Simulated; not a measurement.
**AlNH3 (doublet): correlated methods under varied settings at a displaced geometry (v1)**

Aim: run AlNH3 (doublet) at one geometry under a spread of methods and options, and see what each costs and gives.

Program: an electronic-structure code, Gaussian basis. Level of theory: the settings change from run to run. These are calculated values, not measurements.

24 further runs of the same task are left out: 3 for a known fault of the program, 11 that didn't finish, 10 set aside as unsound or not needed.

### 1 The geometry

The geometry is a PBE0/def2-TZVP stationary point (not a proven minimum) with its atoms shifted at random (size 0.040 Å).

5 atoms, charge 0, spin multiplicity 2.

Atoms are counted from 1 here; the program's logs count them from 0.

Bond lengths: Al1–N2 1.783 Å, Al1–H3 1.614 Å, N2–H4 1.014 Å, N2–H5 1.046 Å. Angles: N2–Al1–H3 113.9°, Al1–N2–H4 124.5°, Al1–N2–H5 128.9°, H4–N2–H5 106.0°.

### 2 HF/cc-pVDZ

File in.yaml:

```yaml
crystal:
  periodic: [false, false, false]
  atoms:
    - {symbol: Al, position_ang: [0.002705, -0.099331, 0.655816]}
    - {symbol: N, position_ang: [0.001872, 0.076063, -1.118829]}
    - {symbol: H, position_ang: [0.049836, 1.304316, 1.452041]}
    - {symbol: H, position_ang: [-0.052941, 0.962109, -1.608235]}
    - {symbol: H, position_ang: [-0.095325, -0.664444, -1.851673]}
basis:
  gaussian: {orbitals: cc-pVDZ}
magnetization: {spin_polarized: false, initial_magnetization: 1}
hamiltonian: {xc: hf}
accuracy: high
output: {orbitals: {seedname: orbitals}}
```

Command:

```console
$ dft run in.yaml --threads 1 --pin off --events-out ev --progress --plain --max-ram 2393MiB
```

The program printed:

```text
Functional definition: HF
  name "HF"
  cite "Fock, Z. Phys. 61, 126 (1930) doi:10.1007/BF01340294"
  parent pbe
  exchange = exact_x
  correlation = 0
1032 factors; integrals over basis functions are off by at most 3.8e-9 eV
mean field evaluation 1: about -8108.8961 eV, gradient 3.2e1 eV
mean field evaluation 2: about -8108.9300 eV, gradient 3.2e1 eV
mean field evaluation 4: about -8111.7905 eV, gradient 2.2e0 eV
mean field evaluation 8: about -8111.8524 eV, gradient 8.5e-2 eV
mean field evaluation 16: about -8111.8525 eV, gradient 1.8e-8 eV
mean field -8111.85247109 eV, -298.1050799013 hartree, gradient 1.8e-8 eV, S^2 0.750000; 0 other end points of the search recorded, 0 dependent functions left out
reference -8111.85247109 eV, -298.1050799013 hartree; 12, 11 occupied and 35, 36 virtual orbitals, 1032 factors
Total energy: -8111.85247109 eV, -298.1050799013 hartree
```

Run time: 3.7 s. Hardware: 1 thread of Intel Xeon at 2.50GHz, shared host.

### 3 MP2 on ROHF/cc-pVDZ

Changes to in.yaml since step 2:

```diff
@@ -11,4 +11,3 @@
 magnetization: {spin_polarized: false, initial_magnetization: 1}
-hamiltonian: {xc: hf}
-accuracy: high
-output: {orbitals: {seedname: orbitals}}
+correlation: {method: mp2, electrons: all}
+output: {forces: true}
```

The command is unchanged.

The program printed:

```text
Functional definition: HF
  name "HF"
  cite "Fock, Z. Phys. 61, 126 (1930) doi:10.1007/BF01340294"
  parent pbe
  exchange = exact_x
  correlation = 0
446 factors; integrals over basis functions are off by at most 1.4e-3 eV
mean field evaluation 1: about -8108.8981 eV, gradient 3.2e1 eV
mean field evaluation 2: about -8108.9307 eV, gradient 3.2e1 eV
mean field evaluation 4: about -8111.7901 eV, gradient 2.2e0 eV
mean field evaluation 8: about -8111.8523 eV, gradient 8.5e-2 eV
mean field -8111.85238546 eV, -298.1050767545 hartree, gradient 1.3e-6 eV, S^2 0.750000; 0 other end points of the search recorded, 0 dependent functions left out
mean field evaluation 16: about -8108.8966 eV, gradient 2.3e1 eV
reference -8111.85238546 eV, -298.1050767545 hartree; 12, 11 occupied and 35, 36 virtual orbitals, 446 factors
second order -6.40202015 eV of doubles, -0.01403368 eV of singles
the calculation of the forces begins
Total energy: -8118.26843928 eV, -298.3408623837 hartree
Atom 0 at     0.002705    -0.099331     0.655816 Å, force     0.019980     0.163524     0.432029 eV/Å
Atom 1 at     0.001872     0.076063    -1.118829 Å, force    -0.213296    -1.007283    -1.440368 eV/Å
Atom 2 at     0.049836     1.304316     1.452041 Å, force    -0.001795    -0.194145    -0.049618 eV/Å
Atom 3 at    -0.052941     0.962109    -1.608235 Å, force     0.034171     0.364465     0.024174 eV/Å
Atom 4 at    -0.095325    -0.664444    -1.851673 Å, force     0.160940     0.673439     1.033783 eV/Å
Dipole moment:    -0.047848    -0.086661    -0.281641 e Å
```

It took 4.4 s on 1 thread of Intel Xeon at 2.50GHz, shared host.

### 4 HF/cc-pVDZ

Changes to in.yaml since step 3:

```diff
@@ -9,5 +9,6 @@
 basis:
-  gaussian: {orbitals: cc-pVDZ}
-magnetization: {spin_polarized: false, initial_magnetization: 1}
-correlation: {method: mp2, electrons: all}
-output: {forces: true}
+  gaussian: {orbitals: cc-pVDZ, point_charges: [{charge: 1.00, position_ang: [3.487, 0.094, 0.863]}]}
+magnetization: {spin_polarized: true, initial_magnetization: 1}
+hamiltonian: {xc: hf}
+accuracy: high
+output: {orbitals: {seedname: orbitals}}
```

Same command.

The program printed:

```text
Functional definition: HF
  name "HF"
  cite "Fock, Z. Phys. 61, 126 (1930) doi:10.1007/BF01340294"
  parent pbe
  exchange = exact_x
  correlation = 0
1032 factors; integrals over basis functions are off by at most 3.8e-9 eV
mean field evaluation 1: about -8109.0900 eV, gradient 2.3e1 eV
mean field evaluation 2: about -8109.1261 eV, gradient 2.3e1 eV
mean field evaluation 4: about -8111.9415 eV, gradient 2.0e0 eV
mean field evaluation 8: about -8112.0311 eV, gradient 1.8e-1 eV
mean field evaluation 16: about -8112.0329 eV, gradient 7.9e-8 eV
mean field -8112.03292535 eV, -298.1117114732 hartree, gradient 7.9e-8 eV, S^2 0.758506; 0 other end points of the search recorded, 0 dependent functions left out
reference -8112.03292535 eV, -298.1117114732 hartree; 12, 11 occupied and 35, 36 virtual orbitals, 1032 factors
Total energy: -8112.03292535 eV, -298.1117114732 hartree
```

Wall time 4.5 s (1 thread of Intel Xeon at 2.50GHz, shared host).

From the report: ⟨S²⟩ of the determinant 0.759 (pure doublet: 0.75).

### 5 CCSD(T)/def2-mTZVP

Changes to in.yaml since step 4:

```diff
@@ -9,6 +9,7 @@
 basis:
-  gaussian: {orbitals: cc-pVDZ, point_charges: [{charge: 1.00, position_ang: [3.487, 0.094, 0.863]}]}
-magnetization: {spin_polarized: true, initial_magnetization: 1}
-hamiltonian: {xc: hf}
+  gaussian: {orbitals: def2-mTZVP}
+magnetization: {spin_polarized: false, initial_magnetization: 1}
+hamiltonian: {xc: {name: r2SCAN}}
+correlation: {method: ccsd_t, electrons: outside_noble_gas}
 accuracy: high
-output: {orbitals: {seedname: orbitals}}
+output: {forces: true}
```

The command is unchanged.

The program printed:

```text
Functional definition: r2SCAN
  name "r2SCAN"
  cite "Furness, Kaplan, Ning, Perdew & Sun, J. Phys. Chem. Lett. 11, 8208 (2020) doi:10.1021/acs.jpclett.0c02405"
  cite "Furness, Kaplan, Ning, Perdew & Sun, J. Phys. Chem. Lett. 11, 9248 (2020) doi:10.1021/acs.jpclett.0c03077"
  parent r2scan
  parameter k0 = 0.174
  parameter k1 = 0.065
  parameter a1 = 4.9479
  exchange = r2scan_x(k0 = k0, k1 = k1, a1 = a1)
  correlation = r2scan_c
945 factors; integrals over basis functions are off by at most 3.6e-9 eV
mean field evaluation 1: about -8124.7045 eV, gradient 6.9e1 eV
mean field evaluation 2: about -8124.7007 eV, gradient 6.9e1 eV
mean field evaluation 4: about -8132.1853 eV, gradient 2.3e1 eV
mean field evaluation 8: about -8134.1398 eV, gradient 3.6e-1 eV
mean field evaluation 16: about -8134.1403 eV, gradient 2.2e-5 eV
mean field evaluation 32: about -8127.1538 eV, gradient 3.4e1 eV
mean field -8134.14034495 eV, -298.9241441586 hartree, gradient 4.2e-8 eV, S^2 0.750000; 1 other end points of the search recorded, 0 dependent functions left out
mean field evaluation 64: about -8112.3412 eV, gradient 4.0e-3 eV
6 core orbitals not correlated: weight in the atoms' cores, before any rotation towards them, 1.000 or more for the frozen orbitals, at most 0.000 for the correlated occupied ones
reference -8111.98879667 eV, -298.1100897742 hartree; 6, 5 occupied and 38, 39 virtual orbitals, 945 factors
second order -6.22049309 eV of doubles, -0.21318736 eV of singles
cycle   1  -6.44577275 eV  change   -1.6e-2 eV  update   6.6e-2
cycle   2  -6.63427549 eV  change   -1.9e-1 eV  update   2.3e-2
cycle   3  -6.69953163 eV  change   -6.5e-2 eV  update   1.0e-2
cycle   4  -6.70110283 eV  change   -1.6e-3 eV  update   3.4e-3
cycle   5  -6.70133655 eV  change   -2.3e-4 eV  update   1.7e-3
cycle   6  -6.70107475 eV  change    2.6e-4 eV  update   6.2e-4
cycle   7  -6.70107044 eV  change    4.3e-6 eV  update   1.9e-4
cycle   8  -6.70110703 eV  change   -3.7e-5 eV  update   6.3e-5
cycle   9  -6.70110501 eV  change    2.0e-6 eV  update   2.2e-5
cycle  10  -6.70110508 eV  change   -7.8e-8 eV  update   1.0e-5
cycle  11  -6.70111098 eV  change   -5.9e-6 eV  update   4.3e-6
cycle  12  -6.70110941 eV  change    1.6e-6 eV  update   1.6e-6
cycle  13  -6.70110998 eV  change   -5.8e-7 eV  update   6.6e-7
cycle  14  -6.70110974 eV  change    2.5e-7 eV  update   3.2e-7
cycle  15  -6.70110965 eV  change    9.1e-8 eV  update   1.4e-7
cycle  16  -6.70110966 eV  change   -1.4e-8 eV  update   7.4e-8
cycle  17  -6.70110965 eV  change    9.2e-9 eV  update   3.9e-8
cycle  18  -6.70110966 eV  change   -6.4e-9 eV  update   2.2e-8
cycle  19  -6.70110960 eV  change    5.5e-8 eV  update   8.6e-8
cycle  20  -6.70110962 eV  change   -1.8e-8 eV  update   2.4e-8
cycle  21  -6.70110962 eV  change    4.0e-9 eV  update   7.0e-9
cycle  22  -6.70110962 eV  change   -1.1e-9 eV  update   2.7e-9
cycle  23  -6.70110962 eV  change  -2.6e-10 eV  update   1.1e-9
perturbative correction -0.20881484 eV, -0.0076738038 hartree
the calculation of the forces begins
Total energy: -8118.89872113 eV, -298.3640248143 hartree
Atom 0 at     0.002705    -0.099331     0.655816 Å, force     0.021278     0.001781     0.005488 eV/Å
Atom 1 at     0.001872     0.076063    -1.118829 Å, force    -0.252217    -0.924121    -1.200113 eV/Å
Atom 2 at     0.049836     1.304316     1.452041 Å, force     0.002808    -0.024730     0.019792 eV/Å
Atom 3 at    -0.052941     0.962109    -1.608235 Å, force     0.055124     0.322833     0.104972 eV/Å
Atom 4 at    -0.095325    -0.664444    -1.851673 Å, force     0.173007     0.624237     1.069861 eV/Å
Dipole moment:    -0.053014    -0.083365    -0.216124 e Å
```

It took 59 s on 1 thread of Intel Xeon at 2.50GHz, shared host; peak memory 0.31 GiB.

From the report: correlation -6.9099 eV; T1 0.014; largest double amplitude 0.05. The orbitals are Kohn-Sham ones, so correlation energy and T1 don't compare with those on Hartree-Fock orbitals.

### 6 CCSD on ROHF/cc-pVDZ

Changes to in.yaml since step 5:

```diff
@@ -9,7 +9,6 @@
 basis:
-  gaussian: {orbitals: def2-mTZVP}
+  gaussian: {orbitals: cc-pVDZ}
 magnetization: {spin_polarized: false, initial_magnetization: 1}
-hamiltonian: {xc: {name: r2SCAN}}
-correlation: {method: ccsd_t, electrons: outside_noble_gas}
-accuracy: high
+correlation: {method: ccsd, electrons: outside_noble_gas, diis_vectors: 12}
+scf: {lower_state_search: full}
 output: {forces: true}
```

The command is unchanged.

The program printed:

```text
Functional definition: HF
  name "HF"
  cite "Fock, Z. Phys. 61, 126 (1930) doi:10.1007/BF01340294"
  parent pbe
  exchange = exact_x
  correlation = 0
446 factors; integrals over basis functions are off by at most 1.4e-3 eV
mean field evaluation 1: about -8108.8981 eV, gradient 3.2e1 eV
mean field evaluation 2: about -8108.9307 eV, gradient 3.2e1 eV
mean field evaluation 4: about -8111.7901 eV, gradient 2.2e0 eV
mean field evaluation 8: about -8111.8523 eV, gradient 8.5e-2 eV
mean field evaluation 16: about -8110.7260 eV, gradient 2.1e1 eV
mean field evaluation 32: about -8111.2852 eV, gradient 5.7e0 eV
mean field evaluation 64: about -8111.7693 eV, gradient 1.6e0 eV
mean field evaluation 96: about -8111.7985 eV, gradient 2.9e-1 eV
mean field evaluation 128: about -8108.2025 eV, gradient 2.4e-1 eV
mean field evaluation 160: about -8108.1301 eV, gradient 2.1e0 eV
mean field evaluation 192: about -8106.2593 eV, gradient 1.1e-2 eV
mean field -8111.85238546 eV, -298.1050767545 hartree, gradient 1.3e-6 eV, S^2 0.750000; 7 other end points of the search recorded, 0 dependent functions left out
determinant -8111.85238546 eV, -298.1050767545 hartree, with singles and doubles -8118.67327472 eV, -298.3557398115 hartree
determinant -8108.50826209 eV, -297.9821824877 hartree, with singles and doubles -8115.59095287 eV, -298.2424665729 hartree
6 core orbitals not correlated: weight in the atoms' cores, before any rotation towards them, 1.000 or more for the frozen orbitals, at most 0.000 for the correlated occupied ones
reference -8111.85238546 eV, -298.1050767545 hartree; 6, 5 occupied and 35, 36 virtual orbitals, 446 factors
second order -6.18617683 eV of doubles, -0.01371693 eV of singles
cycle   1  -6.82098377 eV  change   -9.5e-5 eV  update   8.0e-4
cycle   2  -6.82094714 eV  change    3.7e-5 eV  update   5.2e-4
cycle   3  -6.82081533 eV  change    1.3e-4 eV  update   1.8e-4
cycle   4  -6.82089569 eV  change   -8.0e-5 eV  update   8.0e-5
cycle   5  -6.82101118 eV  change   -1.2e-4 eV  update   2.0e-5
cycle   6  -6.82103365 eV  change   -2.2e-5 eV  update   7.8e-6
cycle   7  -6.82102884 eV  change    4.8e-6 eV  update   3.4e-6
cycle   8  -6.82102599 eV  change    2.8e-6 eV  update   1.5e-6
the calculation of the forces begins
Total energy: -8118.67341145 eV, -298.3557448363 hartree
Atom 0 at     0.002705    -0.099331     0.655816 Å, force     0.017977     0.085737     0.443288 eV/Å
Atom 1 at     0.001872     0.076063    -1.118829 Å, force    -0.206517    -0.999977    -1.403977 eV/Å
Atom 2 at     0.049836     1.304316     1.452041 Å, force     0.001066    -0.125274    -0.010472 eV/Å
Atom 3 at    -0.052941     0.962109    -1.608235 Å, force     0.031531     0.415007    -0.012861 eV/Å
Atom 4 at    -0.095325    -0.664444    -1.851673 Å, force     0.155944     0.624507     0.984023 eV/Å
Dipole moment:    -0.046952    -0.076995    -0.274907 e Å
```

Run time: 18 s. Hardware: 1 thread of Intel Xeon at 2.50GHz, shared host.

From the report: correlation -6.8210 eV; T1 0.021; largest double amplitude 0.04.

### 7 The runs in one table

Where basis and cores are those of an earlier UCCSDT(Q)/cc-pVDZ run (-8118.8817 eV), and the state is the same kind, the miss against it is given.

| level | correlated | functions | energy (eV) | from UCCSDT(Q) (meV) | time |
| --- | --- | --- | --- | --- | --- |
| HF/cc-pVDZ |  | 47 | -8111.8525 | 7029.2 | 3.7 s |
| MP2 on ROHF/cc-pVDZ | all | 47 | -8118.2684 |  | 4.4 s |
| HF/cc-pVDZ (beside a point charge) |  | 47 | -8112.0329 |  | 4.5 s |
| CCSD(T)/def2-mTZVP (on r2SCAN orbitals) | outside noble gas | 50 | -8118.8987 |  | 59 s |
| CCSD on ROHF/cc-pVDZ | outside noble gas | 47 | -8118.6734 | 208.2 | 18 s |

### 8 Summary of results

| quantity | value |
| --- | --- |
| runs | 5 |
| quickest | HF/cc-pVDZ, 3.7 s |
| slowest | CCSD(T)/def2-mTZVP (on r2SCAN orbitals), 59 s |

Total energies in different bases, with other cores or another treatment of relativity can't be set against each other. CCSD(T)/def2-mTZVP (on r2SCAN orbitals) took 16 times as long as HF/cc-pVDZ; the jobs differ in more than the method. Hartree-Fock, CASSCF and CASCI lack dynamic correlation by design.
